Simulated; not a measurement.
With LDA (plane waves, PAW), Te$_{2}$Pt in the trigonal phase (P-3m1; Te on 2d, Pt on 1a) relaxes to a = 4.020 Å, c = 5.091 Å. Te has 3 nearest neighbours from 2.68 Å (trigonal pyramidal); Pt has 6 nearest neighbours from 2.68 Å (octahedral). Against the elements it lies at -0.42 eV/atom, with no fitted shifts.

Electronic character: metallic (no gap).

An equation-of-state fit gives a bulk modulus of 62.7 GPa. The relaxed-ion elastic constants in GPa are C11 = 173, C12 = 58.9, C13 = 46.0, C14 = -20.5, C33 = 76.4, C44 = 44.3. The elastic constants imply a Debye temperature near 232 K. The highest mode at Γ lies at 173 cm⁻¹.

Measured, for comparison: a (Å) 4.026 [temperature not stated; as given in arXiv:2312.15371] against 4.020; c (Å) 5.221 [temperature not stated; as given in arXiv:2312.15371] against 5.091. The calculation is for a static lattice.

The cell was relaxed with LDA under the symmetry of its start; of distortions, only those at the zone centre were tested. No spin polarisation was allowed. A crystal of weakly bound layers computed without a dispersion correction: the cell and the soft elastic constants depend strongly on that. As this level gives no gap, shear constants depend on the k-mesh and smearing (Fermi–Dirac, 0.1 eV here). As this level gives no gap, phonon frequencies hold no LO–TO term and depend on the k-mesh and smearing (Fermi–Dirac, 0.1 eV here). The references are the lowest solids computed at this level, not always the standard phases. Spin–orbit coupling is left out wherever it is not named.

Potentials: the later of the program's two PAW sets.
